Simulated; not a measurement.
# Si₂H₄ (singlet): one geometry, many settings, part 2 of 2

Gaussian basis; the settings change from run to run.

**7. BCCD(T)/6-31++G****

File in.yaml:

```yaml
crystal:
  periodic: [false, false, false]
  atoms:
    - {symbol: Si, position_ang: [0.000000, 0.032451, 1.129510]}
    - {symbol: Si, position_ang: [0.000000, -0.081251, -1.258412]}
    - {symbol: H, position_ang: [0.000000, 1.366573, 1.790713]}
    - {symbol: H, position_ang: [1.197704, -0.720972, 1.609075]}
    - {symbol: H, position_ang: [-1.197704, -0.720972, 1.609075]}
    - {symbol: H, position_ang: [0.000000, 1.435141, -1.417119]}
basis:
  gaussian: {orbitals: "6-31++G**", fitting: {mean_field: def2-universal-jkfit}}
magnetization: {spin_polarized: false}
hamiltonian: {xc: {name: PBE}}
correlation: {method: bccd_t, electrons: outside_noble_gas}
scf: {lower_state_search: off}
```

On the command line:

```sh
dft run in.yaml --threads 1 --pin off --events-out ev --progress --plain --max-ram 2393MiB
```

Log:

```text
Functional definition: PBE
  name "PBE"
  cite "Perdew, Burke & Ernzerhof, Phys. Rev. Lett. 77, 3865 (1996) doi:10.1103/PhysRevLett.77.3865"
  parent pbe
  parameter kappa = 0.804
  parameter beta = 0.06672455060314922
  exchange = pbe_x(kappa = kappa, mu = beta*pi^2/3)
  correlation = pbe_c(beta = beta)
these checks for a lower state are left out or cut short: stability, starts, cluster_reference, orbital_swaps, neighbouring_geometries, increment
328 factors; integrals over basis functions are off by at most 3.6e-1 eV
mean field evaluation 1: about -15807.2336 eV, gradient 1.8e1 eV
mean field evaluation 2: about -15807.2323 eV, gradient 1.8e1 eV
mean field evaluation 4: about -15808.7378 eV, gradient 4.9e0 eV
mean field evaluation 8: about -15808.8546 eV, gradient 4.8e-2 eV
mean field evaluation 16: about -15808.8546 eV, gradient 1.5e-6 eV
mean field -15808.85456188 eV, -580.9646895227 hartree, gradient 1.5e-6 eV, S^2 0.000000; 0 other end points of the search recorded, 0 dependent functions left out
10 core orbitals not correlated: weight in the atoms' cores, before any rotation towards them, 1.000 or more for the frozen orbitals, at most 0.000 for the correlated occupied ones
reference -15784.29507174 eV, -580.0621449070 hartree; 6, 6 occupied and 54, 54 virtual orbitals, 328 factors
second order -5.07392520 eV of doubles, -0.34214210 eV of singles
cycle   1  -6.10203128 eV  change   -6.9e-1 eV  update   7.1e-2
cycle   2  -6.35366769 eV  change   -2.5e-1 eV  update   2.8e-2
cycle   3  -6.41084563 eV  change   -5.7e-2 eV  update   1.2e-2
cycle   4  -6.41117586 eV  change   -3.3e-4 eV  update   5.3e-3
cycle   5  -6.40996425 eV  change    1.2e-3 eV  update   1.9e-3
cycle   6  -6.41005047 eV  change   -8.6e-5 eV  update   7.2e-4
cycle   7  -6.41015440 eV  change   -1.0e-4 eV  update   2.3e-4
cycle   8  -6.41015341 eV  change    1.0e-6 eV  update   8.2e-5
cycle   9  -6.41014582 eV  change    7.6e-6 eV  update   2.9e-5
cycle  10  -6.41014305 eV  change    2.8e-6 eV  update   1.0e-5
perturbative correction -0.15785201 eV, -0.0058009543 hartree
Total energy: -15790.86306679 eV, -580.3035142732 hartree
Checks for a lower state left out: stability, starts, cluster_reference, orbital_swaps, neighbouring_geometries, increment
```

It took 1.1 s on 1 thread of Arm Neoverse V2, shared host.

From the report: correlation -6.5680 eV; largest double amplitude 0.08.

**8. BCCD(T) on UHF/6-31G***

in.yaml: that of step 7 with these lines changed.

```diff
@@ -10,6 +10,6 @@
 basis:
-  gaussian: {orbitals: "6-31++G**", fitting: {mean_field: def2-universal-jkfit}}
-magnetization: {spin_polarized: false}
-hamiltonian: {xc: {name: PBE}}
+  gaussian: {orbitals: "6-31G*"}
+magnetization: {spin_polarized: true, initial_magnetization: 0}
 correlation: {method: bccd_t, electrons: outside_noble_gas}
 scf: {lower_state_search: off}
+output: {forces: true}
```

Same command.

Log:

```text
Functional definition: HF
  name "HF"
  cite "Fock, Z. Phys. 61, 126 (1930) doi:10.1007/BF01340294"
  parent pbe
  exchange = exact_x
  correlation = 0
these checks for a lower state are left out or cut short: starts, cluster_reference, orbital_swaps, neighbouring_geometries, increment
458 factors; integrals over basis functions are off by at most 1.0e-3 eV
mean field evaluation 1: about -15783.9152 eV, gradient 7.5e0 eV
mean field evaluation 2: about -15783.9463 eV, gradient 7.6e0 eV
mean field evaluation 4: about -15784.7338 eV, gradient 5.0e-1 eV
mean field evaluation 8: about -15784.7391 eV, gradient 3.5e-4 eV
mean field evaluation 16: about -15784.6426 eV, gradient 1.8e0 eV
mean field -15784.84213213 eV, -580.0822490054 hartree, gradient 2.1e-6 eV, S^2 0.427206; 1 other end points of the search recorded, 0 dependent functions left out
10 core orbitals not correlated: weight in the atoms' cores, before any rotation towards them, 1.000 or more for the frozen orbitals, at most 0.000 for the correlated occupied ones
reference -15784.84213213 eV, -580.0822490054 hartree; 6, 6 occupied and 30, 30 virtual orbitals, 458 factors
second order -3.76720972 eV of doubles, -0.00000000 eV of singles
cycle   1  -4.53820512 eV  change   -7.7e-1 eV  update   7.9e-2
cycle   2  -4.87457370 eV  change   -3.4e-1 eV  update   4.0e-2
cycle   3  -4.92093139 eV  change   -4.6e-2 eV  update   2.7e-2
cycle   4  -4.95657091 eV  change   -3.6e-2 eV  update   2.4e-2
cycle   5  -5.05297707 eV  change   -9.6e-2 eV  update   2.0e-2
cycle   6  -5.03346397 eV  change    2.0e-2 eV  update   1.6e-2
cycle   7  -5.08594968 eV  change   -5.2e-2 eV  update   1.3e-2
cycle   8  -5.04150751 eV  change    4.4e-2 eV  update   9.7e-3
cycle   9  -5.06440831 eV  change   -2.3e-2 eV  update   4.0e-3
cycle  10  -5.03390347 eV  change    3.1e-2 eV  update   4.2e-3
cycle  11  -5.03661995 eV  change   -2.7e-3 eV  update   9.3e-4
cycle  12  -5.03404133 eV  change    2.6e-3 eV  update   5.2e-4
cycle  13  -5.03341676 eV  change    6.2e-4 eV  update   1.4e-4
cycle  14  -5.03352405 eV  change   -1.1e-4 eV  update   4.4e-5
cycle  15  -5.03338406 eV  change    1.4e-4 eV  update   2.2e-5
cycle  16  -5.03337640 eV  change    7.7e-6 eV  update   5.8e-6
cycle  17  -5.03338185 eV  change   -5.4e-6 eV  update   2.5e-6
cycle  18  -5.03338237 eV  change   -5.2e-7 eV  update   1.3e-6
cycle  19  -5.03338211 eV  change    2.6e-7 eV  update   5.1e-7
perturbative correction -0.14613619 eV, -0.0053704058 hartree
the calculation of the forces begins
Total energy: -15790.02165043 eV, -580.2725927921 hartree
Atom 0 at     0.000000     0.032451     1.129510 Å, force    -0.000000    -0.122254    -0.119517 eV/Å
Atom 1 at     0.000000    -0.081251    -1.258412 Å, force     0.000000    -0.033096     0.033200 eV/Å
Atom 2 at     0.000000     1.366573     1.790713 Å, force     0.000000     0.126929     0.033877 eV/Å
Atom 3 at     1.197704    -0.720972     1.609075 Å, force     0.098642    -0.043493     0.066703 eV/Å
Atom 4 at    -1.197704    -0.720972     1.609075 Å, force    -0.098642    -0.043493     0.066703 eV/Å
Atom 5 at     0.000000     1.435141    -1.417119 Å, force    -0.000000     0.115407    -0.080966 eV/Å
Dipole moment:    -0.000000     0.082866    -0.051893 e Å
Checks for a lower state left out: starts, cluster_reference, orbital_swaps, neighbouring_geometries, increment
```

Run time: 3.3 s. Hardware: 1 thread of Arm Neoverse V2, shared host.

From the report: ⟨S²⟩ of the determinant 0.427 (pure singlet: 0.00); correlation -5.1795 eV; largest double amplitude 0.09.

**9. MP2 on RHF/cc-pVDZ**

in.yaml: that of step 8 with these lines changed.

```diff
@@ -10,6 +10,5 @@
 basis:
-  gaussian: {orbitals: "6-31G*"}
-magnetization: {spin_polarized: true, initial_magnetization: 0}
-correlation: {method: bccd_t, electrons: outside_noble_gas}
-scf: {lower_state_search: off}
+  gaussian: {orbitals: cc-pVDZ, fitting: {mean_field: def2-universal-jkfit}}
+magnetization: {spin_polarized: false}
+correlation: {method: mp2, electrons: valence}
 output: {forces: true}
```

The command is unchanged.

Log:

```text
Functional definition: HF
  name "HF"
  cite "Fock, Z. Phys. 61, 126 (1930) doi:10.1007/BF01340294"
  parent pbe
  exchange = exact_x
  correlation = 0
328 factors; integrals over basis functions are off by at most 3.9e-1 eV
mean field evaluation 1: about -15784.8430 eV, gradient 1.1e1 eV
mean field evaluation 2: about -15785.6138 eV, gradient 3.4e0 eV
mean field evaluation 4: about -15785.7134 eV, gradient 2.1e-1 eV
mean field -15785.71391464 eV, -580.1142864219 hartree, gradient 1.1e-6 eV, S^2 0.000000; 0 other end points of the search recorded, 0 dependent functions left out; unrestricted orbitals would lower it
mean field evaluation 8: about -15785.7538 eV, gradient 5.1e0 eV
10 core orbitals not correlated: weight in the atoms' cores, before any rotation towards them, 1.000 or more for the frozen orbitals, at most 0.000 for the correlated occupied ones
reference -15785.71391464 eV, -580.1142864219 hartree; 6, 6 occupied and 40, 40 virtual orbitals, 328 factors
second order -5.07473628 eV of doubles, -0.00000000 eV of singles
the calculation of the forces begins
Total energy: -15790.78865093 eV, -580.3007795406 hartree
Atom 0 at     0.000000     0.032451     1.129510 Å, force    -0.000000    -0.064737     0.268440 eV/Å
Atom 1 at     0.000000    -0.081251    -1.258412 Å, force     0.000000     0.026427    -0.251981 eV/Å
Atom 2 at     0.000000     1.366573     1.790713 Å, force     0.000000     0.045558    -0.005318 eV/Å
Atom 3 at     1.197704    -0.720972     1.609075 Å, force     0.036681    -0.009932     0.018683 eV/Å
Atom 4 at    -1.197704    -0.720972     1.609075 Å, force    -0.036681    -0.009932     0.018683 eV/Å
Atom 5 at     0.000000     1.435141    -1.417119 Å, force    -0.000000     0.012616    -0.048507 eV/Å
Dipole moment:     0.000000     0.067049    -0.061159 e Å
```

Wall time 0.3 s (1 thread of Arm Neoverse V2, shared host).

**10. CISD/cc-pVDZ**

in.yaml: that of step 9 with these lines changed.

```diff
@@ -10,5 +10,4 @@
 basis:
-  gaussian: {orbitals: cc-pVDZ, fitting: {mean_field: def2-universal-jkfit}}
-magnetization: {spin_polarized: false}
-correlation: {method: mp2, electrons: valence}
-output: {forces: true}
+  gaussian: {orbitals: cc-pVDZ}
+hamiltonian: {pseudopotentials: {relativity: scalar}}
+correlation: {active_space: {ras: {orbitals: [6, 0, 40], electrons: 12, max_holes: 2, max_particles: 2}, fixed_orbitals: true}}
```

Launched as before.

Log:

```text
Functional definition: HF
  name "HF"
  cite "Fock, Z. Phys. 61, 126 (1930) doi:10.1007/BF01340294"
  parent pbe
  exchange = exact_x
  correlation = 0
539 factors; integrals over basis functions are off by at most 1.3e-3 eV
mean field evaluation 1: about -15814.3637 eV, gradient 1.1e1 eV
mean field evaluation 2: about -15814.3663 eV, gradient 1.1e1 eV
mean field evaluation 4: about -15815.2325 eV, gradient 7.9e-1 eV
mean field evaluation 8: about -15815.2384 eV, gradient 3.7e-4 eV
mean field -15815.23837877 eV, -581.1992904662 hartree, gradient 1.2e-6 eV, S^2 0.000000; 0 other end points of the search recorded, 0 dependent functions left out
reference -15815.23837877 eV, -581.1992904662 hartree; 16, 16 occupied and 40, 40 virtual orbitals, 539 factors
state -15821.02865977 eV, -581.4120793682 hartree
Total energy: -15821.02865977 eV, -581.4120793682 hartree
Relativity: scalar
```

Run time: 1.1 s. Hardware: 1 thread of Arm Neoverse V2, shared host.

From the report: 42,201 determinants.

**11. The runs in one table**

Where basis and cores are those of an earlier RCCSDT(Q)/cc-pVDZ run (-15792.3381 eV), and the state is the same kind, the miss against it is given.

```csv
level,correlated,functions,energy (eV),from RCCSDT(Q) (meV),time
HF/STO-3G (relativity set),,22,-15629.4375,,0.09 s
"CASSCF(2,7)/6-31G* (excited root 2 of an average)",,46,-15780.3162,,1.4 s
MP2 on UHF/cc-pVDZ,outside noble gas,56,-15790.6642,1673.9,0.9 s
BCCD on RHF/6-31G*,outside noble gas,46,-15789.8762,,0.45 s
CCSD on RHF/6-31G,all,34,-15786.6338,,0.99 s
BCCD(T)/6-31++G** (on PBE orbitals),outside noble gas,70,-15790.8631,,1.1 s
BCCD(T) on UHF/6-31G*,outside noble gas,46,-15790.0217,,3.3 s
MP2 on RHF/cc-pVDZ,valence,56,-15790.7887,1549.5,0.3 s
CISD/cc-pVDZ (relativity set),outside noble gas,56,-15821.0287,,1.1 s
```

**12. Results**

What follows sums up all 2 parts.

```
quantity                               value
    runs                                   9
quickest  HF/STO-3G (relativity set), 0.09 s
 slowest        BCCD(T) on UHF/6-31G*, 3.3 s
```

Total energies in different bases, with other cores or another treatment of relativity can't be set against each other. BCCD(T) on UHF/6-31G* took 36 times as long as HF/STO-3G (relativity set); the jobs differ in more than the method. Among the correlated runs with a miss given, it spans +1549 to +1674 meV.
